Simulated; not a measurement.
# CH4B+ (triplet): one geometry, many settings

Aim: run CH4B+ (triplet) at one geometry under a spread of methods and options, and see what each costs and gives.

Computed with an electronic-structure code, Gaussian basis. Level: the settings change from run to run.

19 further runs of the same task are left out: 10 that didn't finish, 9 set aside as unsound or not needed. Runs told in other sessions of the task aren't counted.

### 1 The system

The geometry is a PBE0/def2-TZVP stationary point (not a proven minimum) of the parent state, kept for this charge and spin.

6 atoms, charge 1, spin multiplicity 3.

Atoms are counted from 1 here; the program's logs count them from 0.

Bond lengths: B1–C2 1.523 Å, B1–H3 1.197 Å, B1–H4 1.197 Å, C2–H5 1.087 Å, C2–H6 1.087 Å. Angles: C2–B1–H3 120.3°, C2–B1–H4 120.3°, H3–B1–H4 119.4°, B1–C2–H5 123.1°, B1–C2–H6 123.1°, H5–C2–H6 113.9°.

### 2 CCSD on ROHF/STO-3G

The input, in.yaml:

```yaml
crystal:
  periodic: [false, false, false]
  atoms:
    - {symbol: B, position_ang: [0.000000, 0.000000, 0.794931]}
    - {symbol: C, position_ang: [0.000000, 0.000000, -0.728406]}
    - {symbol: H, position_ang: [0.072011, 1.031163, 1.398445]}
    - {symbol: H, position_ang: [-0.072010, -1.031163, 1.398445]}
    - {symbol: H, position_ang: [-0.081830, 0.907428, -1.321721]}
    - {symbol: H, position_ang: [0.081830, -0.907428, -1.321721]}
basis:
  gaussian: {orbitals: STO-3G}
total_charge: 1
magnetization: {spin_polarized: false, initial_magnetization: 2}
correlation: {method: ccsd, electrons: valence}
```

Started as:

```bash
dft run in.yaml --threads 1 --pin off --events-out ev --progress --plain --max-ram 2393MiB
```

Log (excerpt; [...] marks lines left out):

```text
Functional definition: HF
  name "HF"
  cite "Fock, Z. Phys. 61, 126 (1930) doi:10.1007/BF01340294"
  parent pbe
[...]
179 factors; integrals over basis functions are off by at most 9.2e-5 eV
[...]
mean field -1731.33941388 eV, -63.6255499162 hartree, gradient 1.8e-6 eV, S^2 2.000000; 9 other end points of the search recorded, 0 dependent functions left out
[...]
determinant -1731.33941388 eV, -63.6255499162 hartree, with singles and doubles -1734.41344971 eV, -63.7385186492 hartree
determinant -1731.33918466 eV, -63.6255414925 hartree, with singles and doubles -1734.41795366 eV, -63.7386841663 hartree
determinant -1731.11296778 eV, -63.6172281753 hartree, with singles and doubles -1733.90167332 eV, -63.7197112137 hartree
determinant -1731.07318745 eV, -63.6157662752 hartree, with singles and doubles -1734.03027595 eV, -63.7244372733 hartree
determinant -1731.33941388 eV, -63.6255499162 hartree, with singles and doubles -1734.41728110 eV, -63.7386594501 hartree
determinant -1731.33918466 eV, -63.6255414925 hartree, with singles and doubles -1734.41761868 eV, -63.7386718559 hartree
determinant -1731.11296778 eV, -63.6172281753 hartree, with singles and doubles -1733.90174951 eV, -63.7197140136 hartree
determinant -1731.07318745 eV, -63.6157662752 hartree, with singles and doubles -1733.90007921 eV, -63.7196526311 hartree
[...]
2 core orbitals not correlated: weight in the atoms' cores, before any rotation towards them, 1.000 or more for the frozen orbitals, at most 0.000 for the correlated occupied ones
reference -1731.33918466 eV, -63.6255414925 hartree; 6, 4 occupied and 6, 8 virtual orbitals, 179 factors
second order -2.15390702 eV of doubles, -0.07395910 eV of singles
cycle   1  -3.07842810 eV  change    5.9e-6 eV  update   2.2e-6
Total energy: -1734.41761277 eV, -63.7386716387 hartree
```

It took 0.48 s on 1 thread of Intel Xeon at 2.80GHz, shared host.

From the report: correlation -3.0784 eV; T1 0.030; largest double amplitude 0.08.

### 3 CISD/cc-pVDZ

in.yaml: that of step 2 with these lines changed.

```diff
@@ -10,5 +10,6 @@
 basis:
-  gaussian: {orbitals: STO-3G}
+  gaussian: {orbitals: cc-pVDZ}
 total_charge: 1
 magnetization: {spin_polarized: false, initial_magnetization: 2}
-correlation: {method: ccsd, electrons: valence}
+correlation: {active_space: {ras: {orbitals: [4, 2, 40], electrons: 10, max_holes: 2, max_particles: 2}, fixed_orbitals: true}}
+scf: {lower_state_search: off}
```

Same command.

Log:

```text
Functional definition: HF
  name "HF"
  cite "Fock, Z. Phys. 61, 126 (1930) doi:10.1007/BF01340294"
  parent pbe
  exchange = exact_x
  correlation = 0
these checks for a lower state are left out or cut short: stability, starts, cluster_reference, orbital_swaps, neighbouring_geometries, increment
436 factors; integrals over basis functions are off by at most 9.6e-4 eV
mean field evaluation 1: about -1750.3569 eV, gradient 2.5e1 eV
mean field evaluation 2: about -1750.3572 eV, gradient 2.5e1 eV
mean field evaluation 4: about -1752.2424 eV, gradient 4.3e0 eV
mean field evaluation 8: about -1752.3482 eV, gradient 2.4e-1 eV
mean field -1752.34880076 eV, -64.3976306431 hartree, gradient 1.6e-6 eV, S^2 2.000000; 0 other end points of the search recorded, 0 dependent functions left out
reference -1752.34880076 eV, -64.3976306431 hartree; 8, 6 occupied and 40, 42 virtual orbitals, 436 factors
state -1758.17540491 eV, -64.6117543963 hartree
Total energy: -1758.17540491 eV, -64.6117543963 hartree
Checks for a lower state left out: stability, starts, cluster_reference, orbital_swaps, neighbouring_geometries, increment
```

Wall time 2 s (1 thread of Intel Xeon at 2.80GHz, shared host).

From the report: 114,516 determinants.

### 4 MP2 on UHF/6-31G*

in.yaml: that of step 3 with these lines changed.

```diff
@@ -10,6 +10,5 @@
 basis:
-  gaussian: {orbitals: cc-pVDZ}
+  gaussian: {orbitals: "6-31G*"}
 total_charge: 1
-magnetization: {spin_polarized: false, initial_magnetization: 2}
-correlation: {active_space: {ras: {orbitals: [4, 2, 40], electrons: 10, max_holes: 2, max_particles: 2}, fixed_orbitals: true}}
-scf: {lower_state_search: off}
+magnetization: {spin_polarized: true, initial_magnetization: 2}
+correlation: {method: mp2, electrons: outside_noble_gas}
```

Same command.

Log:

```text
Functional definition: HF
  name "HF"
  cite "Fock, Z. Phys. 61, 126 (1930) doi:10.1007/BF01340294"
  parent pbe
  exchange = exact_x
  correlation = 0
412 factors; integrals over basis functions are off by at most 1.4e-3 eV
mean field evaluation 1: about -1750.3065 eV, gradient 1.9e1 eV
mean field evaluation 2: about -1750.3097 eV, gradient 1.9e1 eV
mean field evaluation 4: about -1752.2904 eV, gradient 2.2e0 eV
mean field evaluation 8: about -1752.4035 eV, gradient 2.2e-1 eV
mean field evaluation 16: about -1751.9583 eV, gradient 1.6e0 eV
mean field evaluation 32: about -1752.0740 eV, gradient 4.7e-1 eV
mean field -1752.40576250 eV, -64.3997239485 hartree, gradient 2.2e-6 eV, S^2 2.026890; 7 other end points of the search recorded, 0 dependent functions left out
2 core orbitals not correlated: weight in the atoms' cores, before any rotation towards them, 1.000 or more for the frozen orbitals, at most 0.000 for the correlated occupied ones
reference -1752.40576250 eV, -64.3997239485 hartree; 6, 4 occupied and 30, 32 virtual orbitals, 412 factors
second order -4.61625120 eV of doubles, -0.00000000 eV of singles
Total energy: -1757.02201370 eV, -64.5693680511 hartree
```

Wall time 0.45 s (1 thread of Intel Xeon at 2.80GHz, shared host).

From the report: ⟨S²⟩ of the determinant 2.027 (pure triplet: 2.00).

### 5 CCSD on ROHF/6-31G

in.yaml: that of step 4 with these lines changed.

```diff
@@ -10,5 +10,6 @@
 basis:
-  gaussian: {orbitals: "6-31G*"}
+  gaussian: {orbitals: 6-31G}
 total_charge: 1
-magnetization: {spin_polarized: true, initial_magnetization: 2}
-correlation: {method: mp2, electrons: outside_noble_gas}
+magnetization: {spin_polarized: false, initial_magnetization: 2}
+correlation: {method: ccsd, electrons: valence}
+output: {forces: true}
```

Same command.

Log (excerpt; [...] marks lines left out):

```text
Functional definition: HF
  name "HF"
  cite "Fock, Z. Phys. 61, 126 (1930) doi:10.1007/BF01340294"
  parent pbe
[...]
381 factors; integrals over basis functions are off by at most 2.6e-4 eV
[...]
mean field -1751.52139037 eV, -64.3672238723 hartree, gradient 2.1e-6 eV, S^2 2.000000; 11 other end points of the search recorded, 0 dependent functions left out
[...]
determinant -1751.52139037 eV, -64.3672238723 hartree, with singles and doubles -1755.67698826 eV, -64.5199392780 hartree
determinant -1751.51611574 eV, -64.3670300333 hartree, with singles and doubles -1755.69490174 eV, -64.5205975861 hartree
determinant -1751.08074756 eV, -64.3510305475 hartree, with singles and doubles -1755.00600362 eV, -64.4952810472 hartree
determinant -1751.05581349 eV, -64.3501142374 hartree, with singles and doubles -1755.11358733 eV, -64.4992346757 hartree
[...]
reference -1751.51611574 eV, -64.3670300333 hartree; 6, 4 occupied and 18, 20 virtual orbitals, 381 factors
second order -3.28126165 eV of doubles, -0.10759882 eV of singles
cycle   1  -4.17885523 eV  change    6.3e-6 eV  update   3.1e-6
[...]
cycle   3  -4.17885216 eV  change    1.7e-7 eV  update   9.6e-7
[...]
Total energy: -1755.69496790 eV, -64.5206000176 hartree
Atom 0 at     0.000000     0.000000     0.794931 Å, force     0.000000    -0.000000    -5.551087 eV/Å
Atom 1 at     0.000000     0.000000    -0.728406 Å, force    -0.000000     0.000000     1.948936 eV/Å
Atom 2 at     0.072011     1.031163     1.398445 Å, force    -0.062198     0.951372     2.202678 eV/Å
Atom 3 at    -0.072010    -1.031163     1.398445 Å, force     0.062198    -0.951372     2.202678 eV/Å
Atom 4 at    -0.081830     0.907428    -1.321721 Å, force     0.099164     0.521343    -0.401603 eV/Å
Atom 5 at     0.081830    -0.907428    -1.321721 Å, force    -0.099164    -0.521343    -0.401602 eV/Å
Dipole moment:     0.000000     0.000000     0.302553 e Å
```

It took 1.7 s on 1 thread of Intel Xeon at 2.80GHz, shared host.

From the report: correlation -4.1789 eV; T1 0.030; largest double amplitude 0.07.

### 6 NEVPT4(SD)(4,7)/STO-3G

in.yaml: that of step 5 with these lines changed.

```diff
@@ -10,6 +10,6 @@
 basis:
-  gaussian: {orbitals: 6-31G}
+  gaussian: {orbitals: STO-3G}
 total_charge: 1
 magnetization: {spin_polarized: false, initial_magnetization: 2}
-correlation: {method: ccsd, electrons: valence}
-output: {forces: true}
+correlation: {method: fic_nevpt4_sd, electrons: outside_noble_gas, active_space: {window: {electrons: 4, orbitals: 7}, states: [{multiplicity: 3, weights: [0.5, 1, 1, 1]}]}}
+scf: {lower_state_search: full}
```

Same command.

Log (excerpt; [...] marks lines left out):

```text
Functional definition: HF
  name "HF"
  cite "Fock, Z. Phys. 61, 126 (1930) doi:10.1007/BF01340294"
  parent pbe
[...]
227 factors; integrals over basis functions are off by at most 3.6e-8 eV
[...]
mean field -1731.33958209 eV, -63.6255560976 hartree, gradient 1.8e-6 eV, S^2 2.000000; 13 other end points of the search recorded, 0 dependent functions left out
reference -1731.33935256 eV, -63.6255476626 hartree; 8, 6 occupied and 6, 8 virtual orbitals, 227 factors
state -1731.97706498 eV, -63.6489831617 hartree
state -1731.53994065 eV, -63.6329191390 hartree
state -1727.30889897 eV, -63.4774312250 hartree
state -1725.73904557 eV, -63.4197401767 hartree
state -1731.97706498 eV, -63.6489831617 hartree; corrected -1734.33796798 eV, -63.7357447467 hartree
state -1731.53994065 eV, -63.6329191390 hartree; corrected -1733.81321078 eV, -63.7164602755 hartree
state -1727.30889897 eV, -63.4774312250 hartree; corrected -1729.89291816 eV, -63.5723921787 hartree
state -1725.73904557 eV, -63.4197401767 hartree; corrected -1728.50768128 eV, -63.5214856625 hartree
Total energy: -1731.25222692 eV, -63.6223458543 hartree
```

It took 3.7 s on 1 thread of Intel Xeon at 2.80GHz, shared host.

From the report: 225 determinants; active occupations (of the averaged states) 1.41, 1.28, 0.94, 0.35, 0.02, 0.01, 0.00.

### 7 BCCD(T)/cc-pVDZ

in.yaml: that of step 6 with these lines changed.

```diff
@@ -10,6 +10,7 @@
 basis:
-  gaussian: {orbitals: STO-3G}
+  gaussian: {orbitals: cc-pVDZ}
 total_charge: 1
 magnetization: {spin_polarized: false, initial_magnetization: 2}
-correlation: {method: fic_nevpt4_sd, electrons: outside_noble_gas, active_space: {window: {electrons: 4, orbitals: 7}, states: [{multiplicity: 3, weights: [0.5, 1, 1, 1]}]}}
-scf: {lower_state_search: full}
+hamiltonian: {xc: {name: B3LYP}}
+correlation: {method: bccd_t, electrons: valence}
+output: {forces: true}
```

The command is unchanged.

Log (excerpt; [...] marks lines left out):

```text
Functional definition: B3LYP
  name "B3LYP"
  cite "Stephens, Devlin, Chabalowski & Frisch, J. Phys. Chem. 98, 11623 (1994) doi:10.1021/j100096a001"
  cite "Becke, Phys. Rev. A 38, 3098 (1988) doi:10.1103/PhysRevA.38.3098"
  cite "Lee, Yang & Parr, Phys. Rev. B 37, 785 (1988) doi:10.1103/PhysRevB.37.785"
  cite "Vosko, Wilk & Nusair, Can. J. Phys. 58, 1200 (1980) doi:10.1139/p80-159"
[...]
436 factors; integrals over basis functions are off by at most 9.6e-4 eV
[...]
mean field -1764.78654541 eV, -64.8547093284 hartree, gradient 6.7e-7 eV, S^2 2.000000; 3 other end points of the search recorded, 0 dependent functions left out
[...]
2 core orbitals not correlated: weight in the atoms' cores, before any rotation towards them, 1.000 or more for the frozen orbitals, at most 0.000 for the correlated occupied ones
reference -1751.95936534 eV, -64.3833191556 hartree; 6, 4 occupied and 40, 42 virtual orbitals, 436 factors
second order -5.49893227 eV of doubles, -0.32700788 eV of singles
cycle   1  -6.31744026 eV  change   -4.9e-1 eV  update   6.9e-2
[...]
cycle  15  -6.55729653 eV  change    5.5e-8 eV  update   2.4e-7
perturbative correction -0.19181796 eV, -0.0070491802 hartree
[...]
Total energy: -1758.70847983 eV, -64.6313445384 hartree
Atom 0 at     0.000000     0.000000     0.794931 Å, force    -0.000000    -0.000000    -5.671722 eV/Å
Atom 1 at     0.000000     0.000000    -0.728406 Å, force     0.000000    -0.000000     2.339145 eV/Å
Atom 2 at     0.072011     1.031163     1.398445 Å, force    -0.049777     1.189591     2.206827 eV/Å
Atom 3 at    -0.072010    -1.031163     1.398445 Å, force     0.049777    -1.189591     2.206827 eV/Å
Atom 4 at    -0.081830     0.907428    -1.321721 Å, force     0.084266     0.739654    -0.540538 eV/Å
Atom 5 at     0.081830    -0.907428    -1.321721 Å, force    -0.084266    -0.739654    -0.540538 eV/Å
Dipole moment:     0.000000     0.000000     0.306476 e Å
```

Run time: 8 s. Hardware: 1 thread of Intel Xeon at 2.80GHz, shared host; peak memory 0.25 GiB.

From the report: correlation -6.7491 eV; largest double amplitude 0.06.

### 8 All runs side by side

Where basis and cores are those of an earlier UCCSDT(Q)/cc-pVDZ run (-1758.7874 eV), and the records show the same count of frozen orbitals and kind of state, the miss against it is given; a blank cell means that this couldn't be shown.

```csv
level,correlated,functions,energy (eV),from UCCSDT(Q) (meV),time
CCSD on ROHF/STO-3G,valence,14,-1734.4176,,0.48 s
CISD/cc-pVDZ,outside noble gas,48,-1758.1754,612.0,2 s
MP2 on UHF/6-31G*,outside noble gas,38,-1757.0220,,0.45 s
CCSD on ROHF/6-31G,valence,26,-1755.6950,,1.7 s
"NEVPT4(SD)(4,7)/STO-3G (mean of several states)",outside noble gas,14,-1731.2522,,3.7 s
BCCD(T)/cc-pVDZ (on B3LYP orbitals),valence,48,-1758.7085,79.0,8 s
```

### 9 What came out

| quantity | value |
| --- | --- |
| runs | 6 |
| quickest | MP2 on UHF/6-31G*, 0.45 s |
| slowest | BCCD(T)/cc-pVDZ (on B3LYP orbitals), 8 s |

**Reading.** Total energies in different bases, with other cores or another treatment of relativity can't be set against each other. BCCD(T)/cc-pVDZ (on B3LYP orbitals) took 18 times as long as MP2 on UHF/6-31G*; the jobs differ in more than the method. Among the correlated runs with a miss given, it spans +79 to +612 meV. Cores frozen from Kohn-Sham orbitals shift the total energy.
